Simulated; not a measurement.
In DFT-r²SCAN with PAW potentials, Mg in the hcp (Mg type) structure (P6_3/mmc) relaxes to a = 3.195 Å, c = 5.108 Å. Mg has 12 nearest neighbours from 3.15 Å (anticuboctahedral).

Electronic character: metallic (no gap).

The bulk modulus is 39.6 GPa. The relaxed-ion elastic constants in GPa are C11 = 68.9, C12 = 27.6, C13 = 21.1, C33 = 80.8, C44 = 22.7. The elastic constants imply a Debye temperature near 420 K. The highest mode at Γ lies at 269 cm⁻¹.

Measured, for comparison: V (Å³/atom) 22.65 [static lattice; 0 K; as given in K. Lejaeghere, V. Van Speybroeck, G. Van Oost et al., Critical reviews in solid state and materials sciences (2013), arXiv:1204.2733] against 22.58; B₀ (GPa) 38.6 [static lattice; 0 K; as given in K. Lejaeghere, V. Van Speybroeck, G. Van Oost et al., Critical reviews in solid state and materials sciences (2013), arXiv:1204.2733] against 39.6; C11 (GPa) 63.5 [0 K or low temperature; 0 K; as given in arXiv:2305.03577] against 68.9. The calculation is for a static lattice.

The r²SCAN relaxation kept the symmetry of its start; of distortions, only those at the zone centre were tested. As this level gives no gap, shear constants depend on the k-mesh and smearing (Fermi–Dirac, 0.1 eV here). As this level gives no gap, phonon frequencies hold no LO–TO term and depend on the k-mesh and smearing (Fermi–Dirac, 0.1 eV here). Axis ratios of metals converge slowly with the k-mesh, so a and c are less sure than the volume. On the denser mesh and wider smearing of the elastic run this cell carries a stress of 0.6 GPa.

Potentials: the earlier of the program's two PAW sets. The files were generated under PBE; for other functionals the program regenerates the frozen cores, and for LDA and PBEsol the local potential too.
